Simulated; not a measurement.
# BHO (singlet): RKS PBE0, RPA-PBE over a scan of the distance B1–O2, 6-31G

Aim: run BHO (singlet) with these functionals over a scan of the distance B1–O2, and hold them against the top wave-function level at the same points.

The runs use an electronic-structure code, Gaussian basis; 6-31G, all electrons in the functionals, frozen cores in the correlation of double hybrids and RPA.

To be run: RKS PBE0, RPA-PBE, at 0.970 Å; 1.097 Å; 1.198 Å; 1.321 Å; 1.485 Å; 1.677 Å; 1.876 Å; 2.257 Å; 2.574 Å; 3.311 Å; 4.025 Å (not every functional at every point).

22 further runs of the same task are left out: 8 for a known fault of the program, 8 that didn't finish, 6 set aside as unsound or not needed.

## 1. The system

The geometry derives from a PBE0/def2-TZVP stationary point (not a proven minimum). One bond is set to the value named and the two fragments are kept rigid.

3 atoms, charge 0, spin multiplicity 1.

Atoms are counted from 1 here; the program's logs count them from 0.

Bond lengths: B1–O2 1.198 Å, B1–H3 1.173 Å. Angles: O2–B1–H3 180.0°.

Geometry (Å):

```
B     0.0000    0.0000    0.0084
O     0.0000    0.0000   -1.1895
H     0.0000    0.0000    1.1811
```

No dispersion term is added.

The geometry shown and the zero of energy belong to the point 1.198 Å. The yardstick, FCI, and other wave-function levels (R restricted, U unrestricted, valence and pair active spaces) come from earlier runs.

## 2. RKS PBE0, 1.677 Å

The input, in.yaml:

```yaml
crystal:
  periodic: [false, false, false]
  atoms:
    - {symbol: B, position_ang: [0.000000, 0.000000, 0.168098]}
    - {symbol: O, position_ang: [0.000000, 0.000000, -1.508902]}
    - {symbol: H, position_ang: [0.000000, 0.000000, 1.340805]}
basis:
  gaussian: {orbitals: 6-31G}
hamiltonian: {xc: {name: PBE0}}
```

Started as:

```bash
$ dft run in.yaml --threads 1 --pin off --events-out ev --progress --plain --max-ram 2393MiB
```

What it wrote:

```text
Functional definition: PBE0
  name "PBE0"
  cite "Adamo & Barone, J. Chem. Phys. 110, 6158 (1999) doi:10.1063/1.478522"
  cite "Perdew, Burke & Ernzerhof, Phys. Rev. Lett. 77, 3865 (1996) doi:10.1103/PhysRevLett.77.3865"
  parent pbe
  parameter a = 0.25
  parameter kappa = 0.804
  parameter beta = 0.06672455060314922
  exchange = (1 - a)*pbe_x(kappa = kappa, mu = beta*pi^2/3) + a*exact_x
  correlation = pbe_c(beta = beta)
233 factors; integrals over basis functions are off by at most 2.5e-4 eV
mean field evaluation 1: about -2723.6413 eV, gradient 5.9e1 eV
mean field evaluation 2: about -2585.8035 eV, gradient 1.8e2 eV
mean field evaluation 4: about -2731.7279 eV, gradient 1.6e1 eV
mean field evaluation 8: about -2732.2397 eV, gradient 2.7e-1 eV
mean field evaluation 16: about -2732.2367 eV, gradient 3.4e-5 eV
mean field -2732.23670702 eV, -100.4078470064 hartree, gradient 3.5e-5 eV, S^2 0.000000; 0 other end points of the search recorded, 0 dependent functions left out
reference -2732.23672014 eV, -100.4078474885 hartree; 7, 7 occupied and 13, 13 virtual orbitals, 233 factors
Total energy: -2732.23672014 eV, -100.4078474885 hartree
```

Run time: 0.27 s. Hardware: 1 thread of Intel Xeon Platinum 8375C at 2.90GHz, shared host.

## 3. RKS PBE0, 1.876 Å

The input, in.yaml:

```yaml
crystal:
  periodic: [false, false, false]
  atoms:
    - {symbol: B, position_ang: [0.000000, 0.000000, 0.234431]}
    - {symbol: O, position_ang: [0.000000, 0.000000, -1.641569]}
    - {symbol: H, position_ang: [0.000000, 0.000000, 1.407138]}
basis:
  gaussian: {orbitals: 6-31G}
hamiltonian: {xc: {name: PBE0}}
```

Launched as before.

What it wrote:

```text
Functional definition: PBE0
  name "PBE0"
  cite "Adamo & Barone, J. Chem. Phys. 110, 6158 (1999) doi:10.1063/1.478522"
  cite "Perdew, Burke & Ernzerhof, Phys. Rev. Lett. 77, 3865 (1996) doi:10.1103/PhysRevLett.77.3865"
  parent pbe
  parameter a = 0.25
  parameter kappa = 0.804
  parameter beta = 0.06672455060314922
  exchange = (1 - a)*pbe_x(kappa = kappa, mu = beta*pi^2/3) + a*exact_x
  correlation = pbe_c(beta = beta)
233 factors; integrals over basis functions are off by at most 2.5e-4 eV
mean field evaluation 1: about -2718.8524 eV, gradient 6.5e1 eV
mean field evaluation 2: about -2550.2241 eV, gradient 1.7e2 eV
mean field evaluation 4: about -2728.9124 eV, gradient 2.4e1 eV
mean field evaluation 8: about -2730.0792 eV, gradient 5.4e0 eV
mean field evaluation 16: about -2730.1433 eV, gradient 1.0e-4 eV
mean field -2730.14329312 eV, -100.3309154647 hartree, gradient 5.5e-5 eV, S^2 0.000000; 0 other end points of the search recorded, 0 dependent functions left out
reference -2730.14330666 eV, -100.3309159623 hartree; 7, 7 occupied and 13, 13 virtual orbitals, 233 factors
Total energy: -2730.14330666 eV, -100.3309159623 hartree
```

Wall time 0.33 s (1 thread of Intel Xeon Platinum 8375C at 2.90GHz, shared host).

## 4. RKS PBE0, 2.257 Å

The input, in.yaml:

```yaml
crystal:
  periodic: [false, false, false]
  atoms:
    - {symbol: B, position_ang: [0.000000, 0.000000, 0.361431]}
    - {symbol: O, position_ang: [0.000000, 0.000000, -1.895569]}
    - {symbol: H, position_ang: [0.000000, 0.000000, 1.534138]}
basis:
  gaussian: {orbitals: 6-31G}
hamiltonian: {xc: {name: PBE0}}
```

Launched as before.

What it wrote:

```text
Functional definition: PBE0
  name "PBE0"
  cite "Adamo & Barone, J. Chem. Phys. 110, 6158 (1999) doi:10.1063/1.478522"
  cite "Perdew, Burke & Ernzerhof, Phys. Rev. Lett. 77, 3865 (1996) doi:10.1103/PhysRevLett.77.3865"
  parent pbe
  parameter a = 0.25
  parameter kappa = 0.804
  parameter beta = 0.06672455060314922
  exchange = (1 - a)*pbe_x(kappa = kappa, mu = beta*pi^2/3) + a*exact_x
  correlation = pbe_c(beta = beta)
233 factors; integrals over basis functions are off by at most 2.5e-4 eV
mean field evaluation 1: about -2709.3338 eV, gradient 7.5e1 eV
mean field evaluation 2: about -2504.6051 eV, gradient 1.8e2 eV
mean field evaluation 4: about -2725.0364 eV, gradient 2.8e1 eV
mean field evaluation 8: about -2727.1303 eV, gradient 2.1e-1 eV
mean field evaluation 16: about -2727.1253 eV, gradient 2.7e-5 eV
mean field -2727.12530371 eV, -100.2200063995 hartree, gradient 2.7e-5 eV, S^2 0.000000; 0 other end points of the search recorded, 0 dependent functions left out
reference -2727.12531771 eV, -100.2200069141 hartree; 7, 7 occupied and 13, 13 virtual orbitals, 233 factors
Total energy: -2727.12531771 eV, -100.2200069141 hartree
```

It took 0.36 s on 1 thread of Intel Xeon Platinum 8375C at 2.90GHz, shared host.

## 5. RKS PBE0, 2.574 Å

The input, in.yaml:

```yaml
crystal:
  periodic: [false, false, false]
  atoms:
    - {symbol: B, position_ang: [0.000000, 0.000000, 0.467098]}
    - {symbol: O, position_ang: [0.000000, 0.000000, -2.106902]}
    - {symbol: H, position_ang: [0.000000, 0.000000, 1.639805]}
basis:
  gaussian: {orbitals: 6-31G}
hamiltonian: {xc: {name: PBE0}}
```

Same command.

What it wrote:

```text
Functional definition: PBE0
  name "PBE0"
  cite "Adamo & Barone, J. Chem. Phys. 110, 6158 (1999) doi:10.1063/1.478522"
  cite "Perdew, Burke & Ernzerhof, Phys. Rev. Lett. 77, 3865 (1996) doi:10.1103/PhysRevLett.77.3865"
  parent pbe
  parameter a = 0.25
  parameter kappa = 0.804
  parameter beta = 0.06672455060314922
  exchange = (1 - a)*pbe_x(kappa = kappa, mu = beta*pi^2/3) + a*exact_x
  correlation = pbe_c(beta = beta)
233 factors; integrals over basis functions are off by at most 2.5e-4 eV
mean field evaluation 1: about -2701.4075 eV, gradient 8.2e1 eV
mean field evaluation 2: about -2398.2956 eV, gradient 2.8e2 eV
mean field evaluation 4: about -2700.9331 eV, gradient 7.7e1 eV
mean field evaluation 8: about -2725.7095 eV, gradient 6.9e-1 eV
mean field -2725.70626073 eV, -100.1678575316 hartree, gradient 7.1e-5 eV, S^2 0.000000; 0 other end points of the search recorded, 0 dependent functions left out
reference -2725.70627301 eV, -100.1678579830 hartree; 7, 7 occupied and 13, 13 virtual orbitals, 233 factors
Total energy: -2725.70627301 eV, -100.1678579830 hartree
```

Wall time 0.42 s (1 thread of Intel Xeon Platinum 8375C at 2.90GHz, shared host).

## 6. RKS PBE0, 3.311 Å

The input, in.yaml:

```yaml
crystal:
  periodic: [false, false, false]
  atoms:
    - {symbol: B, position_ang: [0.000000, 0.000000, 0.712764]}
    - {symbol: O, position_ang: [0.000000, 0.000000, -2.598236]}
    - {symbol: H, position_ang: [0.000000, 0.000000, 1.885471]}
basis:
  gaussian: {orbitals: 6-31G}
hamiltonian: {xc: {name: PBE0}}
```

Launched as before.

What it wrote:

```text
Functional definition: PBE0
  name "PBE0"
  cite "Adamo & Barone, J. Chem. Phys. 110, 6158 (1999) doi:10.1063/1.478522"
  cite "Perdew, Burke & Ernzerhof, Phys. Rev. Lett. 77, 3865 (1996) doi:10.1103/PhysRevLett.77.3865"
  parent pbe
  parameter a = 0.25
  parameter kappa = 0.804
  parameter beta = 0.06672455060314922
  exchange = (1 - a)*pbe_x(kappa = kappa, mu = beta*pi^2/3) + a*exact_x
  correlation = pbe_c(beta = beta)
233 factors; integrals over basis functions are off by at most 2.6e-4 eV
mean field evaluation 1: about -2688.8056 eV, gradient 8.5e1 eV
mean field evaluation 2: about -2202.1178 eV, gradient 1.6e2 eV
mean field evaluation 4: about -2724.3466 eV, gradient 4.0e0 eV
mean field evaluation 8: about -2724.4788 eV, gradient 8.8e-1 eV
mean field evaluation 16: about -2724.4769 eV, gradient 3.5e-6 eV
mean field -2724.47689736 eV, -100.1226792614 hartree, gradient 3.9e-6 eV, S^2 0.000000; 1 other end points of the search recorded, 0 dependent functions left out
reference -2724.47691078 eV, -100.1226797545 hartree; 7, 7 occupied and 13, 13 virtual orbitals, 233 factors
Total energy: -2724.47691078 eV, -100.1226797545 hartree
```

Run time: 0.33 s. Hardware: 1 thread of Intel Xeon Platinum 8375C at 2.90GHz, shared host.

## 7. RKS PBE0, 4.025 Å

The input, in.yaml:

```yaml
crystal:
  periodic: [false, false, false]
  atoms:
    - {symbol: B, position_ang: [0.000000, 0.000000, 0.950764]}
    - {symbol: O, position_ang: [0.000000, 0.000000, -3.074236]}
    - {symbol: H, position_ang: [0.000000, 0.000000, 2.123471]}
basis:
  gaussian: {orbitals: 6-31G}
hamiltonian: {xc: {name: PBE0}}
```

Same command.

What it wrote (excerpt; [...] marks lines left out):

```text
Functional definition: PBE0
  name "PBE0"
  cite "Adamo & Barone, J. Chem. Phys. 110, 6158 (1999) doi:10.1063/1.478522"
  cite "Perdew, Burke & Ernzerhof, Phys. Rev. Lett. 77, 3865 (1996) doi:10.1103/PhysRevLett.77.3865"
  parent pbe
[...]
233 factors; integrals over basis functions are off by at most 2.9e-4 eV
[...]
mean field -2724.10177463 eV, -100.1088937552 hartree, gradient 2.6e-6 eV, S^2 0.000000; 1 other end points of the search recorded, 0 dependent functions left out
reference -2724.10178903 eV, -100.1088942842 hartree; 7, 7 occupied and 13, 13 virtual orbitals, 233 factors
Total energy: -2724.10178903 eV, -100.1088942842 hartree
```

It took 0.69 s on 1 thread of Intel Xeon Platinum 8375C at 2.90GHz, shared host.

## 8. RPA-PBE, 0.970 Å

The input, in.yaml:

```yaml
crystal:
  periodic: [false, false, false]
  atoms:
    - {symbol: B, position_ang: [0.000000, 0.000000, -0.067569]}
    - {symbol: O, position_ang: [0.000000, 0.000000, -1.037569]}
    - {symbol: H, position_ang: [0.000000, 0.000000, 1.105138]}
basis:
  gaussian: {orbitals: 6-31G}
hamiltonian: {xc: {name: PBE}}
correlation: {method: rpa, electrons: outside_noble_gas}
```

Launched as before.

What it wrote (excerpt; [...] marks lines left out):

```text
Functional definition: PBE
  name "PBE"
  cite "Perdew, Burke & Ernzerhof, Phys. Rev. Lett. 77, 3865 (1996) doi:10.1103/PhysRevLett.77.3865"
  parent pbe
[...]
233 factors; integrals over basis functions are off by at most 1.9e-4 eV
[...]
a density is far from that of the atoms, so the factors are made again for it
254 factors; integrals over basis functions are off by at most 4.0e-5 eV
[...]
mean field -2731.40386023 eV, -100.3772404515 hartree, gradient 1.7e-6 eV, S^2 0.000000; 1 other end points of the search recorded, 0 dependent functions left out
2 core orbitals not correlated: weight in the atoms' cores, before any rotation towards them, 1.000 or more for the frozen orbitals, at most 0.000 for the correlated occupied ones
reference -2719.82777951 eV, -99.9518273317 hartree; 5, 5 occupied and 13, 13 virtual orbitals, 254 factors
Total energy: -2726.56820289 eV, -100.1995333219 hartree
```

Wall time 0.63 s (1 thread of Intel Xeon Platinum 8375C at 2.90GHz, shared host).

## 9. RPA-PBE, 1.097 Å

The input, in.yaml:

```yaml
crystal:
  periodic: [false, false, false]
  atoms:
    - {symbol: B, position_ang: [0.000000, 0.000000, -0.025236]}
    - {symbol: O, position_ang: [0.000000, 0.000000, -1.122236]}
    - {symbol: H, position_ang: [0.000000, 0.000000, 1.147471]}
basis:
  gaussian: {orbitals: 6-31G}
hamiltonian: {xc: {name: PBE}}
correlation: {method: rpa, electrons: outside_noble_gas}
```

The command is unchanged.

What it wrote (excerpt; [...] marks lines left out):

```text
Functional definition: PBE
  name "PBE"
  cite "Perdew, Burke & Ernzerhof, Phys. Rev. Lett. 77, 3865 (1996) doi:10.1103/PhysRevLett.77.3865"
  parent pbe
[...]
233 factors; integrals over basis functions are off by at most 1.9e-4 eV
[...]
a density is far from that of the atoms, so the factors are made again for it
252 factors; integrals over basis functions are off by at most 4.3e-5 eV
[...]
mean field -2735.32477122 eV, -100.5213312726 hartree, gradient 1.3e-6 eV, S^2 0.000000; 1 other end points of the search recorded, 0 dependent functions left out
2 core orbitals not correlated: weight in the atoms' cores, before any rotation towards them, 1.000 or more for the frozen orbitals, at most 0.000 for the correlated occupied ones
reference -2723.40080481 eV, -100.0831335894 hartree; 5, 5 occupied and 13, 13 virtual orbitals, 252 factors
Total energy: -2730.67048293 eV, -100.3502893326 hartree
```

Run time: 0.76 s. Hardware: 1 thread of Intel Xeon Platinum 8375C at 2.90GHz, shared host.

## 10. RPA-PBE, 1.198 Å

The input, in.yaml:

```yaml
crystal:
  periodic: [false, false, false]
  atoms:
    - {symbol: B, position_ang: [0.000000, 0.000000, 0.008418]}
    - {symbol: O, position_ang: [0.000000, 0.000000, -1.189543]}
    - {symbol: H, position_ang: [0.000000, 0.000000, 1.181125]}
basis:
  gaussian: {orbitals: 6-31G}
hamiltonian: {xc: {name: PBE}}
correlation: {method: rpa, electrons: outside_noble_gas}
```

Same command.

What it wrote (excerpt; [...] marks lines left out):

```text
Functional definition: PBE
  name "PBE"
  cite "Perdew, Burke & Ernzerhof, Phys. Rev. Lett. 77, 3865 (1996) doi:10.1103/PhysRevLett.77.3865"
  parent pbe
[...]
233 factors; integrals over basis functions are off by at most 1.9e-4 eV
[...]
mean field -2736.22840175 eV, -100.5545390820 hartree, gradient 1.9e-6 eV, S^2 0.000000; 0 other end points of the search recorded, 0 dependent functions left out
2 core orbitals not correlated: weight in the atoms' cores, before any rotation towards them, 1.000 or more for the frozen orbitals, at most 0.000 for the correlated occupied ones
reference -2723.97550881 eV, -100.1042535718 hartree; 5, 5 occupied and 13, 13 virtual orbitals, 233 factors
Total energy: -2731.67968730 eV, -100.3873769093 hartree
```

Wall time 0.39 s (1 thread of Intel Xeon Platinum 8375C at 2.90GHz, shared host).

(Continued in part 2 of 2.)
